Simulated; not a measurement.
# CH₃Al (triplet): PBE, r2SCAN, PBE0, B3LYP, wB97M-V, B2PLYP, PBE-QIDH over vertical spin and charge gaps, cc-pVTZ

How well do these functionals follow the top wave-function level for CH₃Al (triplet) over vertical spin and charge gaps?

Computed with an electronic-structure code, Gaussian basis. Level: cc-pVTZ, all electrons in the functionals, frozen cores in the correlation of double hybrids and RPA.

The runs, in order: PBE, r2SCAN, PBE0, B3LYP, wB97M-V, B2PLYP, PBE-QIDH, at charge 0, triplet; charge 0, singlet; charge 0, quintet; charge 1, doublet; charge 1, quartet (not every functional at every point).

5 further runs of the same task are left out: 2 for a known fault of the program, 3 set aside as unsound or not needed.

### Step 1. The geometry

The geometry is a PBE0/def2-TZVP stationary point (not a proven minimum).

5 atoms, charge 0, spin multiplicity 3.

Atoms are counted from 1 here; the program's logs count them from 0.

Bond lengths: Al1–C2 1.889 Å, Al1–H3 1.584 Å, Al1–H4 1.584 Å, C2–H5 1.082 Å. Angles: C2–Al1–H3 119.2°, C2–Al1–H4 119.2°, H3–Al1–H4 121.5°, Al1–C2–H5 180.0°.

No dispersion term is added; wB97M-V holds VV10 nonlocal correlation. B3LYP takes the VWN-RPA correlation.

The geometry shown and the zero of energy belong to the point charge 0, triplet. The yardstick, UCCSDT(Q), and other wave-function levels (R restricted, U unrestricted, valence and pair active spaces) come from earlier runs.

### Step 2. PBE, charge 0, triplet

Input file in.yaml:

```yaml
crystal:
  periodic: [false, false, false]
  atoms:
    - {symbol: Al, position_ang: [0.000000, 0.000000, 0.574312]}
    - {symbol: C, position_ang: [0.000000, 0.000000, -1.315163]}
    - {symbol: H, position_ang: [0.000000, 1.382040, 1.347560]}
    - {symbol: H, position_ang: [0.000000, -1.382040, 1.347560]}
    - {symbol: H, position_ang: [0.000000, 0.000000, -2.397288]}
basis:
  gaussian: {orbitals: cc-pVTZ}
magnetization: {spin_polarized: true, initial_magnetization: 2}
hamiltonian: {xc: {name: PBE}}
output: {orbitals: {seedname: orbitals}}
```

Started as:

```bash
dft run in.yaml --threads 2 --pin off --events-out ev --progress --plain --max-ram 24576MiB --backend cuda --devices 0, --max-vram 18GiB
```

The log of the run (excerpt; [...] marks lines left out):

```text
Functional definition: PBE
  name "PBE"
  cite "Perdew, Burke & Ernzerhof, Phys. Rev. Lett. 77, 3865 (1996) doi:10.1103/PhysRevLett.77.3865"
  parent pbe
[...]
617 factors; their error is unknown
[...]
mean field -7673.90786488 eV, -282.0109124729 hartree, gradient 1.7e-5 eV, S^2 2.006831; 0 other end points of the search recorded, 0 dependent functions left out
reference -7673.90790622 eV, -282.0109139921 hartree; 12, 10 occupied and 94, 96 virtual orbitals, 617 factors
Total energy: -7673.90790622 eV, -282.0109139921 hartree
```

Run time: 17 s. Hardware: 1 × H100 (card shared with other runs) with 2 threads of AMD EPYC 7R13, shared host; peak host memory 0.76 GiB.

From the report: ⟨S²⟩ of the determinant 2.007 (pure triplet: 2.00).

### Step 3. PBE, charge 0, singlet

Changes to in.yaml since step 2:

```diff
@@ -10,3 +10,3 @@
   gaussian: {orbitals: cc-pVTZ}
-magnetization: {spin_polarized: true, initial_magnetization: 2}
+magnetization: {spin_polarized: true, initial_magnetization: 0}
 hamiltonian: {xc: {name: PBE}}
```

Started as:

```bash
dft run in.yaml --threads 1 --pin off --events-out ev --progress --plain --max-ram 4096MiB --backend cpu
```

The log of the run (excerpt; [...] marks lines left out):

```text
Functional definition: PBE
  name "PBE"
  cite "Perdew, Burke & Ernzerhof, Phys. Rev. Lett. 77, 3865 (1996) doi:10.1103/PhysRevLett.77.3865"
  parent pbe
[...]
617 factors; their error is unknown
[...]
mean field -7673.59510728 eV, -281.9994188428 hartree, gradient 8.6e-6 eV, S^2 0.939425; 8 other end points of the search recorded, 0 dependent functions left out
reference -7673.59514724 eV, -281.9994203115 hartree; 11, 11 occupied and 95, 95 virtual orbitals, 617 factors
Total energy: -7673.59514724 eV, -281.9994203115 hartree
```

Wall time 14 s (1 thread of AMD EPYC 7R13, shared host).

From the report: ⟨S²⟩ of the determinant 0.939 (pure singlet: 0.00). The determinant is far from a pure spin state, so its energy mixes those of several spin states (harmless only where they are near-degenerate, as at dissociation).

From charge 0, triplet: +30.2 kJ/mol.

### Step 4. PBE, charge 0, quintet

Changes to in.yaml since step 3:

```diff
@@ -10,3 +10,3 @@
   gaussian: {orbitals: cc-pVTZ}
-magnetization: {spin_polarized: true, initial_magnetization: 0}
+magnetization: {spin_polarized: true, initial_magnetization: 4}
 hamiltonian: {xc: {name: PBE}}
```

Started as:

```bash
dft run in.yaml --threads 2 --pin off --events-out ev --progress --plain --max-ram 24576MiB --backend cuda --devices 0, --max-vram 18GiB
```

The log of the run (excerpt; [...] marks lines left out):

```text
Functional definition: PBE
  name "PBE"
  cite "Perdew, Burke & Ernzerhof, Phys. Rev. Lett. 77, 3865 (1996) doi:10.1103/PhysRevLett.77.3865"
  parent pbe
[...]
617 factors; their error is unknown
[...]
mean field -7668.55423239 eV, -281.8141701076 hartree, gradient 4.8e-6 eV, S^2 6.010597; 7 other end points of the search recorded, 0 dependent functions left out
reference -7668.55427903 eV, -281.8141718214 hartree; 13, 9 occupied and 93, 97 virtual orbitals, 617 factors
Total energy: -7668.55427903 eV, -281.8141718214 hartree
```

It took 14 s on 1 × H100 (card shared with other runs) with 2 threads of AMD EPYC 7R13, shared host; peak host memory 0.77 GiB.

From the report: ⟨S²⟩ of the determinant 6.011 (pure quintet: 6.00).

From charge 0, triplet: +516.5 kJ/mol.

### Step 5. PBE, charge 1, doublet

Changes to in.yaml since step 4:

```diff
@@ -10,3 +10,4 @@
   gaussian: {orbitals: cc-pVTZ}
-magnetization: {spin_polarized: true, initial_magnetization: 4}
+total_charge: 1
+magnetization: {spin_polarized: true, initial_magnetization: 1}
 hamiltonian: {xc: {name: PBE}}
```

The command is unchanged.

The log of the run (excerpt; [...] marks lines left out):

```text
Functional definition: PBE
  name "PBE"
  cite "Perdew, Burke & Ernzerhof, Phys. Rev. Lett. 77, 3865 (1996) doi:10.1103/PhysRevLett.77.3865"
  parent pbe
[...]
617 factors; their error is unknown
[...]
mean field -7664.74809279 eV, -281.6742970570 hartree, gradient 1.1e-5 eV, S^2 0.891101; 9 other end points of the search recorded, 0 dependent functions left out
reference -7664.74813399 eV, -281.6742985711 hartree; 11, 10 occupied and 95, 96 virtual orbitals, 617 factors
Total energy: -7664.74813399 eV, -281.6742985711 hartree
```

Wall time 11 s (1 × H100 (card shared with other runs) with 2 threads of AMD EPYC 7R13, shared host); peak host memory 0.77 GiB.

From the report: ⟨S²⟩ of the determinant 0.891 (pure doublet: 0.75).

From charge 0, triplet: +883.8 kJ/mol.

### Step 6. PBE, charge 1, quartet

Changes to in.yaml since step 5:

```diff
@@ -11,3 +11,3 @@
 total_charge: 1
-magnetization: {spin_polarized: true, initial_magnetization: 1}
+magnetization: {spin_polarized: true, initial_magnetization: 3}
 hamiltonian: {xc: {name: PBE}}
```

Launched as before.

The log of the run (excerpt; [...] marks lines left out):

```text
Functional definition: PBE
  name "PBE"
  cite "Perdew, Burke & Ernzerhof, Phys. Rev. Lett. 77, 3865 (1996) doi:10.1103/PhysRevLett.77.3865"
  parent pbe
[...]
617 factors; their error is unknown
[...]
mean field -7663.08904608 eV, -281.6133282150 hartree, gradient 6.5e-7 eV, S^2 3.764831; 3 other end points of the search recorded, 0 dependent functions left out
reference -7663.08909084 eV, -281.6133298599 hartree; 12, 9 occupied and 94, 97 virtual orbitals, 617 factors
Total energy: -7663.08909084 eV, -281.6133298599 hartree
```

It took 4.5 s on 1 × H100 (card shared with other runs) with 2 threads of AMD EPYC 7R13, shared host; peak host memory 0.77 GiB.

From the report: ⟨S²⟩ of the determinant 3.765 (pure quartet: 3.75).

From charge 0, triplet: +1043.9 kJ/mol.

### Step 7. r2SCAN, charge 0, triplet

Changes to in.yaml since step 6:

```diff
@@ -10,5 +10,3 @@
   gaussian: {orbitals: cc-pVTZ}
-total_charge: 1
-magnetization: {spin_polarized: true, initial_magnetization: 3}
-hamiltonian: {xc: {name: PBE}}
-output: {orbitals: {seedname: orbitals}}
+magnetization: {spin_polarized: true, initial_magnetization: 2}
+hamiltonian: {xc: {name: r2SCAN}}
```

Same command.

The log of the run (excerpt; [...] marks lines left out):

```text
Functional definition: r2SCAN
  name "r2SCAN"
  cite "Furness, Kaplan, Ning, Perdew & Sun, J. Phys. Chem. Lett. 11, 8208 (2020) doi:10.1021/acs.jpclett.0c02405"
  cite "Furness, Kaplan, Ning, Perdew & Sun, J. Phys. Chem. Lett. 11, 9248 (2020) doi:10.1021/acs.jpclett.0c03077"
  parent r2scan
[...]
617 factors; their error is unknown
[...]
mean field -7678.08403033 eV, -282.1643837224 hartree, gradient 6.2e-5 eV, S^2 2.012846; 0 other end points of the search recorded, 0 dependent functions left out
reference -7678.08404602 eV, -282.1643842990 hartree; 12, 10 occupied and 94, 96 virtual orbitals, 617 factors
Total energy: -7678.08404602 eV, -282.1643842990 hartree
```

It took 19 s on 1 × H100 (card shared with other runs) with 2 threads of AMD EPYC 7R13, shared host; peak host memory 0.78 GiB.

From the report: ⟨S²⟩ of the determinant 2.013 (pure triplet: 2.00).

### Step 8. r2SCAN, charge 0, singlet

Changes to in.yaml since step 7:

```diff
@@ -10,3 +10,3 @@
   gaussian: {orbitals: cc-pVTZ}
-magnetization: {spin_polarized: true, initial_magnetization: 2}
+magnetization: {spin_polarized: true, initial_magnetization: 0}
 hamiltonian: {xc: {name: r2SCAN}}
```

Started as:

```bash
dft run in.yaml --threads 1 --pin off --events-out ev --progress --plain --max-ram 4096MiB --backend cpu
```

The log of the run (excerpt; [...] marks lines left out):

```text
Functional definition: r2SCAN
  name "r2SCAN"
  cite "Furness, Kaplan, Ning, Perdew & Sun, J. Phys. Chem. Lett. 11, 8208 (2020) doi:10.1021/acs.jpclett.0c02405"
  cite "Furness, Kaplan, Ning, Perdew & Sun, J. Phys. Chem. Lett. 11, 9248 (2020) doi:10.1021/acs.jpclett.0c03077"
  parent r2scan
[...]
617 factors; their error is unknown
[...]
mean field -7677.81764167 eV, -282.1545941198 hartree, gradient 7.7e-6 eV, S^2 0.973396; 6 other end points of the search recorded, 0 dependent functions left out
reference -7677.81765717 eV, -282.1545946891 hartree; 11, 11 occupied and 95, 95 virtual orbitals, 617 factors
Total energy: -7677.81765717 eV, -282.1545946891 hartree
```

It took 19 s on 1 thread of AMD EPYC 7R13, shared host.

From the report: ⟨S²⟩ of the determinant 0.973 (pure singlet: 0.00). The determinant is far from a pure spin state, so its energy mixes those of several spin states (harmless only where they are near-degenerate, as at dissociation).

From charge 0, triplet: +25.7 kJ/mol.

### Step 9. r2SCAN, charge 0, quintet

Changes to in.yaml since step 8:

```diff
@@ -10,3 +10,3 @@
   gaussian: {orbitals: cc-pVTZ}
-magnetization: {spin_polarized: true, initial_magnetization: 0}
+magnetization: {spin_polarized: true, initial_magnetization: 4}
 hamiltonian: {xc: {name: r2SCAN}}
```

Started as:

```bash
dft run in.yaml --threads 2 --pin off --events-out ev --progress --plain --max-ram 24576MiB --backend cuda --devices 0, --max-vram 18GiB
```

The log of the run (excerpt; [...] marks lines left out):

```text
Functional definition: r2SCAN
  name "r2SCAN"
  cite "Furness, Kaplan, Ning, Perdew & Sun, J. Phys. Chem. Lett. 11, 8208 (2020) doi:10.1021/acs.jpclett.0c02405"
  cite "Furness, Kaplan, Ning, Perdew & Sun, J. Phys. Chem. Lett. 11, 9248 (2020) doi:10.1021/acs.jpclett.0c03077"
  parent r2scan
[...]
617 factors; their error is unknown
[...]
mean field -7672.64884028 eV, -281.9646441723 hartree, gradient 4.8e-6 eV, S^2 6.023119; 6 other end points of the search recorded, 0 dependent functions left out
reference -7672.64885747 eV, -281.9646448037 hartree; 13, 9 occupied and 93, 97 virtual orbitals, 617 factors
Total energy: -7672.64885747 eV, -281.9646448037 hartree
```

Wall time 10 s (1 × H100 (card shared with other runs) with 2 threads of AMD EPYC 7R13, shared host); peak host memory 0.79 GiB.

From the report: ⟨S²⟩ of the determinant 6.023 (pure quintet: 6.00).

From charge 0, triplet: +524.4 kJ/mol.

### Step 10. r2SCAN, charge 1, doublet

Changes to in.yaml since step 9:

```diff
@@ -10,3 +10,4 @@
   gaussian: {orbitals: cc-pVTZ}
-magnetization: {spin_polarized: true, initial_magnetization: 4}
+total_charge: 1
+magnetization: {spin_polarized: true, initial_magnetization: 1}
 hamiltonian: {xc: {name: r2SCAN}}
```

Launched as before.

The log of the run (excerpt; [...] marks lines left out):

```text
Functional definition: r2SCAN
  name "r2SCAN"
  cite "Furness, Kaplan, Ning, Perdew & Sun, J. Phys. Chem. Lett. 11, 8208 (2020) doi:10.1021/acs.jpclett.0c02405"
  cite "Furness, Kaplan, Ning, Perdew & Sun, J. Phys. Chem. Lett. 11, 9248 (2020) doi:10.1021/acs.jpclett.0c03077"
  parent r2scan
[...]
617 factors; their error is unknown
[...]
mean field -7668.69378745 eV, -281.8192986615 hartree, gradient 1.2e-5 eV, S^2 0.936595; 9 other end points of the search recorded, 0 dependent functions left out
reference -7668.69380243 eV, -281.8192992119 hartree; 11, 10 occupied and 95, 96 virtual orbitals, 617 factors
Total energy: -7668.69380243 eV, -281.8192992119 hartree
```

It took 19 s on 1 × H100 (card shared with other runs) with 2 threads of AMD EPYC 7R13, shared host; peak host memory 0.79 GiB.

From the report: ⟨S²⟩ of the determinant 0.937 (pure doublet: 0.75).

From charge 0, triplet: +906.0 kJ/mol.

### Step 11. r2SCAN, charge 1, quartet

Changes to in.yaml since step 10:

```diff
@@ -11,3 +11,3 @@
 total_charge: 1
-magnetization: {spin_polarized: true, initial_magnetization: 1}
+magnetization: {spin_polarized: true, initial_magnetization: 3}
 hamiltonian: {xc: {name: r2SCAN}}
```

The command is unchanged.

The log of the run (excerpt; [...] marks lines left out):

```text
Functional definition: r2SCAN
  name "r2SCAN"
  cite "Furness, Kaplan, Ning, Perdew & Sun, J. Phys. Chem. Lett. 11, 8208 (2020) doi:10.1021/acs.jpclett.0c02405"
  cite "Furness, Kaplan, Ning, Perdew & Sun, J. Phys. Chem. Lett. 11, 9248 (2020) doi:10.1021/acs.jpclett.0c03077"
  parent r2scan
[...]
617 factors; their error is unknown
[...]
mean field -7667.16799837 eV, -281.7632269470 hartree, gradient 1.3e-5 eV, S^2 3.783496; 3 other end points of the search recorded, 0 dependent functions left out
reference -7667.16801424 eV, -281.7632275303 hartree; 12, 9 occupied and 94, 97 virtual orbitals, 617 factors
Total energy: -7667.16801424 eV, -281.7632275303 hartree
```

It took 7.5 s on 1 × H100 (card shared with other runs) with 2 threads of AMD EPYC 7R13, shared host; peak host memory 0.8 GiB.

From the report: ⟨S²⟩ of the determinant 3.783 (pure quartet: 3.75).

From charge 0, triplet: +1053.2 kJ/mol.

### Step 12. PBE0, charge 0, triplet

Changes to in.yaml since step 11:

```diff
@@ -10,4 +10,4 @@
   gaussian: {orbitals: cc-pVTZ}
-total_charge: 1
-magnetization: {spin_polarized: true, initial_magnetization: 3}
-hamiltonian: {xc: {name: r2SCAN}}
+magnetization: {spin_polarized: true, initial_magnetization: 2}
+hamiltonian: {xc: {name: PBE0}}
+output: {orbitals: {seedname: orbitals}}
```

Same command.

The log of the run (excerpt; [...] marks lines left out):

```text
Functional definition: PBE0
  name "PBE0"
  cite "Adamo & Barone, J. Chem. Phys. 110, 6158 (1999) doi:10.1063/1.478522"
  cite "Perdew, Burke & Ernzerhof, Phys. Rev. Lett. 77, 3865 (1996) doi:10.1103/PhysRevLett.77.3865"
  parent pbe
[...]
638 factors; their error is unknown
[...]
mean field -7674.88344922 eV, -282.0467645360 hartree, gradient 2.2e-5 eV, S^2 2.008617; 0 other end points of the search recorded, 0 dependent functions left out
reference -7674.88348023 eV, -282.0467656757 hartree; 12, 10 occupied and 94, 96 virtual orbitals, 638 factors
Total energy: -7674.88348023 eV, -282.0467656757 hartree
```

Wall time 9 s (1 × H100 (card shared with other runs) with 2 threads of AMD EPYC 7R13, shared host); peak host memory 0.78 GiB.

From the report: ⟨S²⟩ of the determinant 2.009 (pure triplet: 2.00).

### Step 13. PBE0, charge 0, singlet

Changes to in.yaml since step 12:

```diff
@@ -10,3 +10,3 @@
   gaussian: {orbitals: cc-pVTZ}
-magnetization: {spin_polarized: true, initial_magnetization: 2}
+magnetization: {spin_polarized: true, initial_magnetization: 0}
 hamiltonian: {xc: {name: PBE0}}
```

Started as:

```bash
dft run in.yaml --threads 1 --pin off --events-out ev --progress --plain --max-ram 4096MiB --backend cpu
```

The log of the run (excerpt; [...] marks lines left out):

```text
Functional definition: PBE0
  name "PBE0"
  cite "Adamo & Barone, J. Chem. Phys. 110, 6158 (1999) doi:10.1063/1.478522"
  cite "Perdew, Burke & Ernzerhof, Phys. Rev. Lett. 77, 3865 (1996) doi:10.1103/PhysRevLett.77.3865"
  parent pbe
[...]
638 factors; their error is unknown
[...]
mean field -7674.51971478 eV, -282.0333975417 hartree, gradient 8.8e-6 eV, S^2 0.961475; 4 other end points of the search recorded, 0 dependent functions left out
reference -7674.51974511 eV, -282.0333986566 hartree; 11, 11 occupied and 95, 95 virtual orbitals, 638 factors
Total energy: -7674.51974511 eV, -282.0333986566 hartree
```

Run time: 7.5 s. Hardware: 1 thread of AMD EPYC 7R13, shared host; peak memory 0.25 GiB.

From the report: ⟨S²⟩ of the determinant 0.961 (pure singlet: 0.00). The determinant is far from a pure spin state, so its energy mixes those of several spin states (harmless only where they are near-degenerate, as at dissociation).

From charge 0, triplet: +35.1 kJ/mol.

Orbitals, density, ELF and potential are computed afterwards from the orbital file.

Frontier orbitals at PBE0/cc-pVTZ (alpha spin), with the share of their density that lies nearest to each atom:

```
orbital  energy (eV)                                   lies on
 HOMO-1        -8.68  H3, H4 about 40 % each; Al1 11 %; C2 8 %
   HOMO        -6.99                  C2 74 %; H5 9 %; Al1 7 %
   LUMO        -2.83                 C2 64 %; Al1 16 %; H5 9 %
```

ELF in a plane through or near 5 of the atoms.

Values, 10 rows by 14 columns:
```
0.00 0.00 0.00 0.00 0.00 0.00 0.00 0.00 0.00 0.00 0.00 0.00 0.00 0.00
0.00 0.00 0.00 0.00 0.00 0.00 0.00 0.02 0.34 0.42 0.05 0.00 0.00 0.00
0.00 0.00 0.00 0.00 0.01 0.01 0.01 0.38 0.99 1.00 0.93 0.06 0.00 0.00
0.00 0.00 0.01 0.07 0.14 0.26 0.16 0.50 1.00 1.00 1.00 0.52 0.00 0.00
0.00 0.00 0.44 0.93 0.85 0.53 0.84 0.09 0.21 0.92 0.70 0.07 0.00 0.00
0.00 0.00 0.68 0.99 0.98 0.30 0.90 0.46 0.73 0.25 0.16 0.01 0.00 0.00
0.00 0.00 0.10 0.50 0.46 0.51 0.56 0.27 0.96 1.00 0.98 0.34 0.00 0.00
0.00 0.00 0.00 0.01 0.04 0.08 0.03 0.52 1.00 1.00 1.00 0.32 0.00 0.00
0.00 0.00 0.00 0.00 0.00 0.00 0.00 0.21 0.95 0.98 0.65 0.01 0.00 0.00
0.00 0.00 0.00 0.00 0.00 0.00 0.00 0.00 0.01 0.01 0.00 0.00 0.00 0.00
```
The map spans 9.8 Å across and 8.0 Å up, centred on the molecule. Atoms in the plane (x, y in Å): Al1 (0.7, 0.0), C2 (-1.2, 0.0), H3 (1.4, 1.4), H4 (1.4, -1.4), H5 (-2.3, 0.0).

On the surface of density 0.002 e/bohr³ the electrostatic potential runs from -0.39 to 2.93 V.

The spin density lies nearest to C2 80 % (both signs); H5 10 % (both signs).

[end of part 1 of 3]
